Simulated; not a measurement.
# BH4+ (triplet): one geometry, many settings at distance B1–H5 = 2.774 Å

Aim: run BH4+ (triplet) at one geometry under a spread of methods and options, and see what each costs and gives.

Computed with an electronic-structure code, Gaussian basis. Level: the settings change from run to run.

17 further runs of the same task are left out: 12 that didn't finish, 5 set aside as unsound or not needed.

## 1. The geometry

The geometry derives from a PBE0/def2-TZVP stationary point (not a proven minimum). One bond is set to the value named and the two fragments are kept rigid.

5 atoms, charge 1, spin multiplicity 3.

Atoms are counted from 1 here; the program's logs count them from 0.

Bond lengths: B1–H2 1.256 Å, B1–H3 1.256 Å, B1–H4 1.256 Å. Angles: H2–B1–H3 65.3°, H2–B1–H4 135.2°, H3–B1–H4 135.2°.

## 2. MRCISD+Q(relaxed)(2,3)/cc-pVDZ

in.yaml

```yaml
crystal:
  periodic: [false, false, false]
  atoms:
    - {symbol: B, position_ang: [-0.039823, 0.039953, 0.086278]}
    - {symbol: H, position_ang: [0.432652, 0.526247, 1.143582]}
    - {symbol: H, position_ang: [-0.525613, -0.430932, 1.144523]}
    - {symbol: H, position_ang: [-0.511736, 0.511355, -0.977999]}
    - {symbol: H, position_ang: [1.031829, -1.035197, -2.235509]}
basis:
  gaussian: {orbitals: cc-pVDZ}
total_charge: 1
magnetization: {spin_polarized: false, initial_magnetization: 2}
correlation: {method: fic_mrcisd_q_relaxed, electrons: outside_noble_gas, active_space: {window: {electrons: 2, orbitals: 3}}}
accuracy: high
```

Command:

```sh
$ dft run in.yaml --threads 1 --pin off --events-out ev --progress --plain --max-ram 2393MiB
```

Log, cut to the lines that bear on the results:

```text
Functional definition: HF
  name "HF"
  cite "Fock, Z. Phys. 61, 126 (1930) doi:10.1007/BF01340294"
  parent pbe
[...]
709 factors; integrals over basis functions are off by at most 2.7e-9 eV
[...]
mean field -719.98679230 eV, -26.4590265925 hartree, gradient 1.6e-8 eV, S^2 2.000000; 1 other end points of the search recorded, 0 dependent functions left out
reference -719.98679230 eV, -26.4590265925 hartree; 5, 3 occupied and 29, 31 virtual orbitals, 709 factors
state -719.98679230 eV, -26.4590265925 hartree
contracted CI cycle   1: correlation 0.00000000 eV, 0.0000000000 hartree, residual 1.23e1 eV
contracted CI cycle   2: correlation -2.48947504 eV, -0.0914865204 hartree, residual 1.84e0 eV
contracted CI cycle   3: correlation -2.55201023 eV, -0.0937846462 hartree, residual 4.35e-1 eV
contracted CI cycle   4: correlation -2.55627659 eV, -0.0939414318 hartree, residual 1.43e-1 eV
contracted CI cycle   5: correlation -2.55678541 eV, -0.0939601306 hartree, residual 4.71e-2 eV
contracted CI cycle   6: correlation -2.55684798 eV, -0.0939624303 hartree, residual 1.57e-2 eV
contracted CI cycle   7: correlation -2.55685339 eV, -0.0939626292 hartree, residual 5.04e-3 eV
contracted CI cycle   8: correlation -2.55685400 eV, -0.0939626515 hartree, residual 1.99e-3 eV
contracted CI cycle   9: correlation -2.55685408 eV, -0.0939626543 hartree, residual 6.45e-4 eV
contracted CI cycle  10: correlation -2.55685409 eV, -0.0939626546 hartree, residual 1.88e-4 eV
contracted CI cycle  11: correlation -2.55685409 eV, -0.0939626546 hartree, residual 5.99e-5 eV
contracted CI cycle  12: correlation -2.55685409 eV, -0.0939626546 hartree, residual 1.93e-5 eV
contracted CI cycle  13: correlation -2.55685409 eV, -0.0939626546 hartree, residual 6.03e-6 eV
contracted CI cycle  14: correlation -2.55685409 eV, -0.0939626546 hartree, residual 1.74e-6 eV
state -719.98679230 eV, -26.4590265925 hartree; corrected -722.67948709 eV, -26.5579813007 hartree
WARN: 1 active orbitals are nearly empty or full. The corrections depend on them more than the energy does, and are more stable in an active space without them
Total energy: -722.67948709 eV, -26.5579813007 hartree
```

Run time: 0.69 s. Hardware: 1 thread of Arm Neoverse V1, shared host.

From the report: 4 determinants; active occupations 1.00, 1.00, 0.00. The report marks this result as in doubt.

## 3. MP2 on UHF/def2-mTZVP

in.yaml, as its differences from that of step 2:

```diff
@@ -9,6 +9,7 @@
 basis:
-  gaussian: {orbitals: cc-pVDZ}
+  gaussian: {orbitals: def2-mTZVP}
 total_charge: 1
-magnetization: {spin_polarized: false, initial_magnetization: 2}
-correlation: {method: fic_mrcisd_q_relaxed, electrons: outside_noble_gas, active_space: {window: {electrons: 2, orbitals: 3}}}
+magnetization: {spin_polarized: true, initial_magnetization: 2}
+correlation: {method: mp2, electrons: outside_noble_gas}
 accuracy: high
+scf: {lower_state_search: light}
```

Same command.

Log:

```text
Functional definition: HF
  name "HF"
  cite "Fock, Z. Phys. 61, 126 (1930) doi:10.1007/BF01340294"
  parent pbe
  exchange = exact_x
  correlation = 0
638 factors; integrals over basis functions are off by at most 3.3e-9 eV
mean field evaluation 1: about -717.0520 eV, gradient 1.1e1 eV
mean field evaluation 2: about -717.0556 eV, gradient 1.1e1 eV
mean field evaluation 4: about -719.6662 eV, gradient 2.8e0 eV
mean field evaluation 8: about -719.9489 eV, gradient 5.8e-3 eV
mean field evaluation 16: about -719.9489 eV, gradient 1.8e-8 eV
mean field -719.94886614 eV, -26.4576328319 hartree, gradient 1.8e-8 eV, S^2 2.006707; 1 other end points of the search recorded, 0 dependent functions left out
1 core orbitals not correlated: weight in the atoms' cores, before any rotation towards them, 1.000 or more for the frozen orbitals, at most 0.000 for the correlated occupied ones
reference -719.94886614 eV, -26.4576328319 hartree; 4, 2 occupied and 26, 28 virtual orbitals, 638 factors
second order -1.63524895 eV of doubles, -0.00000000 eV of singles
Total energy: -721.58411509 eV, -26.5177271222 hartree
```

Run time: 0.21 s. Hardware: 1 thread of Arm Neoverse V1, shared host.

From the report: ⟨S²⟩ of the determinant 2.007 (pure triplet: 2.00).

## 4. NEVPT2(4,9)/cc-pVDZ

in.yaml, as its differences from that of step 3:

```diff
@@ -9,7 +9,5 @@
 basis:
-  gaussian: {orbitals: def2-mTZVP}
+  gaussian: {orbitals: cc-pVDZ, fitting: {mean_field: def2-universal-jkfit}}
 total_charge: 1
-magnetization: {spin_polarized: true, initial_magnetization: 2}
-correlation: {method: mp2, electrons: outside_noble_gas}
-accuracy: high
-scf: {lower_state_search: light}
+magnetization: {spin_polarized: false, initial_magnetization: 2}
+correlation: {method: sc_nevpt2, electrons: all, active_space: {window: {electrons: 4, orbitals: 9}, states: [{multiplicity: 3, weights: [1, 1, 1]}], root: 2}}
```

Same command.

Log, cut to the lines that bear on the results:

```text
Functional definition: HF
  name "HF"
  cite "Fock, Z. Phys. 61, 126 (1930) doi:10.1007/BF01340294"
  parent pbe
[...]
147 factors; integrals over basis functions are off by at most 6.3e-1 eV
[...]
mean field -719.98664776 eV, -26.4590212807 hartree, gradient 1.8e-6 eV, S^2 2.000000; 1 other end points of the search recorded, 0 dependent functions left out
reference -719.98664776 eV, -26.4590212807 hartree; 5, 3 occupied and 29, 31 virtual orbitals, 147 factors
state -720.86176052 eV, -26.4911810815 hartree
state -716.61415179 eV, -26.3350843396 hartree
state -716.17836177 eV, -26.3190693520 hartree
state -720.86176052 eV, -26.4911810815 hartree; corrected -722.29295269 eV, -26.5437764237 hartree
state -716.61415179 eV, -26.3350843396 hartree; corrected -718.24122314 eV, -26.3948781091 hartree
state -716.17836177 eV, -26.3190693520 hartree; corrected -717.86951962 eV, -26.3812182568 hartree
Total energy: -717.86951962 eV, -26.3812182568 hartree
```

Wall time 2 s (1 thread of Arm Neoverse V1, shared host).

From the report: 648 determinants; active occupations (of the averaged states) 1.63, 1.00, 0.98, 0.34, 0.02, 0.02, 0.01, 0.00, 0.00.

## 5. CCSD/cc-pVDZ

in.yaml

```yaml
crystal:
  periodic: [false, false, false]
  atoms:
    - {symbol: B, position_ang: [-0.039823, 0.039953, 0.086278]}
    - {symbol: H, position_ang: [0.432652, 0.526247, 1.143582]}
    - {symbol: H, position_ang: [-0.525613, -0.430932, 1.144523]}
    - {symbol: H, position_ang: [-0.511736, 0.511355, -0.977999]}
    - {symbol: H, position_ang: [1.031829, -1.035197, -2.235509]}
basis:
  gaussian: {orbitals: cc-pVDZ}
total_charge: 1
magnetization: {spin_polarized: true, initial_magnetization: 2}
hamiltonian: {xc: {name: PBE}}
correlation: {method: ccsd, electrons: outside_noble_gas, diis_vectors: 4}
scf: {omitted_lower_state_checks: [cluster_reference]}
output: {forces: true}
```

Same command.

Log, cut to the lines that bear on the results:

```text
Functional definition: PBE
  name "PBE"
  cite "Perdew, Burke & Ernzerhof, Phys. Rev. Lett. 77, 3865 (1996) doi:10.1103/PhysRevLett.77.3865"
  parent pbe
[...]
304 factors; integrals over basis functions are off by at most 1.7e-3 eV
[...]
mean field -723.97149832 eV, -26.6054618378 hartree, gradient 8.3e-6 eV, S^2 2.003043; 1 other end points of the search recorded, 0 dependent functions left out
1 core orbitals not correlated: weight in the atoms' cores, before any rotation towards them, 1.000 or more for the frozen orbitals, at most 0.000 for the correlated occupied ones
reference -719.49138383 eV, -26.4408206672 hartree; 4, 2 occupied and 29, 31 virtual orbitals, 304 factors
second order -2.11351887 eV of doubles, -0.34009660 eV of singles
cycle   1  -2.87013546 eV  change   -4.2e-1 eV  update   5.8e-2
[...]
cycle  13  -3.08378698 eV  change   -2.6e-6 eV  update   1.5e-6
[...]
Total energy: -722.57517082 eV, -26.5541477485 hartree
Atom 0 at    -0.039823     0.039953     0.086278 Å, force    -1.774480     1.774671    -1.854052 eV/Å
Atom 1 at     0.432652     0.526247     1.143582 Å, force     0.646177    -0.086868     0.412454 eV/Å
Atom 2 at    -0.525613    -0.430932     1.144523 Å, force     0.086541    -0.645870     0.413004 eV/Å
Atom 3 at    -0.511736     0.511355    -0.977999 Å, force     0.994649    -0.994829     0.965116 eV/Å
Atom 4 at     1.031829    -1.035197    -2.235509 Å, force     0.047113    -0.047104     0.063478 eV/Å
Dipole moment:    -0.000280     0.000667     0.392633 e Å
Checks for a lower state left out: cluster_reference
```

It took 2 s on 1 thread of Arm Neoverse V1, shared host.

From the report: ⟨S²⟩ of the determinant 2.003 (pure triplet: 2.00); correlation -3.0838 eV; T1 0.073; largest double amplitude 0.04. The orbitals are Kohn-Sham ones, so correlation energy and T1 don't compare with those on Hartree-Fock orbitals.

## 6. BCCD(T) on ROHF/cc-pVDZ

in.yaml

```yaml
crystal:
  periodic: [false, false, false]
  atoms:
    - {symbol: B, position_ang: [-0.039823, 0.039953, 0.086278]}
    - {symbol: H, position_ang: [0.432652, 0.526247, 1.143582]}
    - {symbol: H, position_ang: [-0.525613, -0.430932, 1.144523]}
    - {symbol: H, position_ang: [-0.511736, 0.511355, -0.977999]}
    - {symbol: H, position_ang: [1.031829, -1.035197, -2.235509]}
basis:
  gaussian: {orbitals: cc-pVDZ, point_charges: [{charge: -1.00, position_ang: [5.775, 0.210, -0.116]}]}
total_charge: 1
magnetization: {spin_polarized: false, initial_magnetization: 2}
correlation: {method: bccd_t, electrons: valence, diis_vectors: 4}
output: {forces: true}
```

Launched as before.

Log, cut to the lines that bear on the results:

```text
Functional definition: HF
  name "HF"
  cite "Fock, Z. Phys. 61, 126 (1930) doi:10.1007/BF01340294"
  parent pbe
[...]
304 factors; integrals over basis functions are off by at most 1.0e-3 eV
[...]
mean field -722.47169970 eV, -26.5503452551 hartree, gradient 1.3e-6 eV, S^2 2.000000; 1 other end points of the search recorded, 0 dependent functions left out
1 core orbitals not correlated: weight in the atoms' cores, before any rotation towards them, 1.000 or more for the frozen orbitals, at most 0.000 for the correlated occupied ones
reference -722.47169970 eV, -26.5503452551 hartree; 4, 2 occupied and 29, 31 virtual orbitals, 304 factors
second order -1.96595330 eV of doubles, -0.06566790 eV of singles
cycle   1  -2.45743219 eV  change   -4.2e-1 eV  update   4.5e-2
[...]
cycle  13  -2.61386049 eV  change   -2.0e-7 eV  update   2.0e-6
perturbative correction -0.03974217 eV, -0.0014604977 hartree
[...]
Total energy: -725.12530236 eV, -26.6478633542 hartree
Atom 0 at    -0.039823     0.039953     0.086278 Å, force    -1.500705     1.675287    -1.922140 eV/Å
Atom 1 at     0.432652     0.526247     1.143582 Å, force     0.720878    -0.017187     0.456023 eV/Å
Atom 2 at    -0.525613    -0.430932     1.144523 Å, force     0.166224    -0.625555     0.340031 eV/Å
Atom 3 at    -0.511736     0.511355    -0.977999 Å, force     0.981385    -0.974989     1.008745 eV/Å
Atom 4 at     1.031829    -1.035197    -2.235509 Å, force     0.057244    -0.037927     0.086411 eV/Å
Dipole moment:     0.054011     0.005826     0.385434 e Å
```

It took 1.3 s on 1 thread of Arm Neoverse V1, shared host.

From the report: correlation -2.6536 eV; largest double amplitude 0.04.

## 7. CCSDT(Q) on ROHF/def2-SVP

in.yaml, as its differences from that of step 6:

```diff
@@ -9,6 +9,6 @@
 basis:
-  gaussian: {orbitals: cc-pVDZ, point_charges: [{charge: -1.00, position_ang: [5.775, 0.210, -0.116]}]}
+  gaussian: {orbitals: def2-SVP}
 total_charge: 1
 magnetization: {spin_polarized: false, initial_magnetization: 2}
-correlation: {method: bccd_t, electrons: valence, diis_vectors: 4}
-output: {forces: true}
+correlation: {method: ccsdt_q, electrons: outside_noble_gas}
+scf: {omitted_lower_state_checks: [cluster_reference]}
```

The command is unchanged.

Log, cut to the lines that bear on the results:

```text
Functional definition: HF
  name "HF"
  cite "Fock, Z. Phys. 61, 126 (1930) doi:10.1007/BF01340294"
  parent pbe
[...]
607 factors; integrals over basis functions are off by at most 2.1e-7 eV
[...]
mean field -719.38941553 eV, -26.4370734011 hartree, gradient 8.7e-7 eV, S^2 2.000000; 1 other end points of the search recorded, 0 dependent functions left out
1 core orbitals not correlated: weight in the atoms' cores, before any rotation towards them, 1.000 or more for the frozen orbitals, at most 0.000 for the correlated occupied ones
reference -719.38941553 eV, -26.4370734011 hartree; 4, 2 occupied and 29, 31 virtual orbitals, 607 factors
second order -1.98894353 eV of doubles, -0.06373810 eV of singles
cycle   1  -2.46131717 eV  change   -4.1e-1 eV  update   4.6e-2
[...]
cycle  16  -2.66891834 eV  change   -8.4e-8 eV  update   3.7e-7
perturbative correction -0.00052444 eV, -0.0000192727 hartree
Total energy: -722.05885830 eV, -26.5351736135 hartree
Checks for a lower state left out: cluster_reference
```

It took 5.5 s on 1 thread of Arm Neoverse V1, shared host.

From the report: correlation -2.6694 eV; T1 0.016; largest double amplitude 0.04.

## 8. MP2 on ROHF/def2-mTZVP

in.yaml, as its differences from that of step 7:

```diff
@@ -9,6 +9,6 @@
 basis:
-  gaussian: {orbitals: def2-SVP}
+  gaussian: {orbitals: def2-mTZVP}
 total_charge: 1
 magnetization: {spin_polarized: false, initial_magnetization: 2}
-correlation: {method: ccsdt_q, electrons: outside_noble_gas}
-scf: {omitted_lower_state_checks: [cluster_reference]}
+correlation: {method: mp2, electrons: outside_noble_gas}
+output: {forces: true}
```

Launched as before.

Log, cut to the lines that bear on the results:

```text
Functional definition: HF
  name "HF"
  cite "Fock, Z. Phys. 61, 126 (1930) doi:10.1007/BF01340294"
  parent pbe
[...]
321 factors; integrals over basis functions are off by at most 1.0e-3 eV
[...]
mean field -719.88007034 eV, -26.4551046327 hartree, gradient 1.8e-6 eV, S^2 2.000000; 1 other end points of the search recorded, 0 dependent functions left out
[...]
1 core orbitals not correlated: weight in the atoms' cores, before any rotation towards them, 1.000 or more for the frozen orbitals, at most 0.000 for the correlated occupied ones
reference -719.88007034 eV, -26.4551046327 hartree; 4, 2 occupied and 26, 28 virtual orbitals, 321 factors
second order -1.65925855 eV of doubles, -0.04210276 eV of singles
[...]
Total energy: -721.58143164 eV, -26.5176285074 hartree
Atom 0 at    -0.039823     0.039953     0.086278 Å, force    -1.997306     1.998311    -1.282344 eV/Å
Atom 1 at     0.432652     0.526247     1.143582 Å, force     0.635394    -0.102401    -0.089180 eV/Å
Atom 2 at    -0.525613    -0.430932     1.144523 Å, force     0.101593    -0.635597    -0.088655 eV/Å
Atom 3 at    -0.511736     0.511355    -0.977999 Å, force     1.197552    -1.197506     1.429600 eV/Å
Atom 4 at     1.031829    -1.035197    -2.235509 Å, force     0.062766    -0.062808     0.030579 eV/Å
Dipole moment:    -0.008025     0.008447     0.419189 e Å
```

Run time: 0.21 s. Hardware: 1 thread of Arm Neoverse V1, shared host.

## 9. CASSCF(4,7)/cc-pVDZ

in.yaml, as its differences from that of step 8:

```diff
@@ -9,6 +9,5 @@
 basis:
-  gaussian: {orbitals: def2-mTZVP}
+  gaussian: {orbitals: cc-pVDZ}
 total_charge: 1
 magnetization: {spin_polarized: false, initial_magnetization: 2}
-correlation: {method: mp2, electrons: outside_noble_gas}
-output: {forces: true}
+correlation: {active_space: {window: {electrons: 4, orbitals: 7}}}
```

The command is unchanged.

Log:

```text
Functional definition: HF
  name "HF"
  cite "Fock, Z. Phys. 61, 126 (1930) doi:10.1007/BF01340294"
  parent pbe
  exchange = exact_x
  correlation = 0
304 factors; integrals over basis functions are off by at most 1.7e-3 eV
mean field evaluation 1: about -716.8776 eV, gradient 1.2e1 eV
mean field evaluation 2: about -716.8780 eV, gradient 1.2e1 eV
mean field evaluation 4: about -719.8929 eV, gradient 2.8e0 eV
mean field evaluation 8: about -719.9867 eV, gradient 5.8e-2 eV
mean field -719.98678324 eV, -26.4590262594 hartree, gradient 1.6e-6 eV, S^2 2.000000; 1 other end points of the search recorded, 0 dependent functions left out
reference -719.98678324 eV, -26.4590262594 hartree; 5, 3 occupied and 29, 31 virtual orbitals, 304 factors
state -720.91644397 eV, -26.4931906611 hartree
Total energy: -720.91644397 eV, -26.4931906611 hartree
```

It took 0.54 s on 1 thread of Arm Neoverse V1, shared host.

From the report: 441 determinants; active occupations 1.96, 1.00, 1.00, 0.02, 0.01, 0.01, 0.00.

## 10. CCSDT(Q)/B on ROHF/cc-pVDZ

in.yaml, as its differences from that of step 9:

```diff
@@ -12,2 +12,2 @@
 magnetization: {spin_polarized: false, initial_magnetization: 2}
-correlation: {active_space: {window: {electrons: 4, orbitals: 7}}}
+correlation: {method: ccsdt_q_b, electrons: outside_noble_gas}
```

Same command.

Log, cut to the lines that bear on the results:

```text
Functional definition: HF
  name "HF"
  cite "Fock, Z. Phys. 61, 126 (1930) doi:10.1007/BF01340294"
  parent pbe
[...]
615 factors; integrals over basis functions are off by at most 1.5e-7 eV
[...]
mean field -719.98679228 eV, -26.4590265919 hartree, gradient 1.6e-6 eV, S^2 2.000000; 1 other end points of the search recorded, 0 dependent functions left out
1 core orbitals not correlated: weight in the atoms' cores, before any rotation towards them, 1.000 or more for the frozen orbitals, at most 0.000 for the correlated occupied ones
reference -719.98679228 eV, -26.4590265919 hartree; 4, 2 occupied and 29, 31 virtual orbitals, 615 factors
second order -1.96811984 eV of doubles, -0.06573541 eV of singles
cycle   1  -2.45461862 eV  change   -4.2e-1 eV  update   4.7e-2
[...]
cycle  16  -2.66995938 eV  change   -1.9e-7 eV  update   4.1e-7
perturbative correction -0.00058363 eV, -0.0000214479 hartree
Total energy: -722.65733529 eV, -26.5571672371 hartree
```

Run time: 5.5 s. Hardware: 1 thread of Arm Neoverse V1, shared host.

From the report: correlation -2.6705 eV; T1 0.017; largest double amplitude 0.04.

## 11. All runs side by side

Where basis and cores are those of an earlier FCI/cc-pVDZ run (-722.6574 eV), and the state is the same kind, the miss against it is given. † marks a result that the program doubts.

```
                                             level         correlated  functions  energy (eV)  from FCI (meV)    time
                  MRCISD+Q(relaxed)(2,3)/cc-pVDZ †  outside noble gas         34    -722.6795           -22.1  0.69 s
                             MP2 on UHF/def2-mTZVP  outside noble gas         31    -721.5841                  0.21 s
NEVPT2(4,9)/cc-pVDZ (excited root 2 of an average)                all         34    -717.8695                     2 s
                    CCSD/cc-pVDZ (on PBE orbitals)  outside noble gas         34    -722.5752            82.2     2 s
   BCCD(T) on ROHF/cc-pVDZ (beside a point charge)            valence         34    -725.1253                   1.3 s
                         CCSDT(Q) on ROHF/def2-SVP  outside noble gas         34    -722.0589                   5.5 s
                            MP2 on ROHF/def2-mTZVP  outside noble gas         31    -721.5814                  0.21 s
                               CASSCF(4,7)/cc-pVDZ                            34    -720.9164          1741.0  0.54 s
                        CCSDT(Q)/B on ROHF/cc-pVDZ  outside noble gas         34    -722.6573             0.1   5.5 s
```

## 12. What came out

| quantity | value |
| --- | --- |
| runs | 9 |
| quickest | MP2 on UHF/def2-mTZVP, 0.21 s |
| slowest | CCSDT(Q) on ROHF/def2-SVP, 5.5 s |

In words: Total energies in different bases, with other cores or another treatment of relativity can't be set against each other. CCSDT(Q) on ROHF/def2-SVP took 26 times as long as MP2 on UHF/def2-mTZVP; the jobs differ in more than the method. Among the correlated runs with a miss given, it spans -22 to +82 meV. Hartree-Fock, CASSCF and CASCI lack dynamic correlation by design. Cores frozen from Kohn-Sham orbitals shift the total energy.
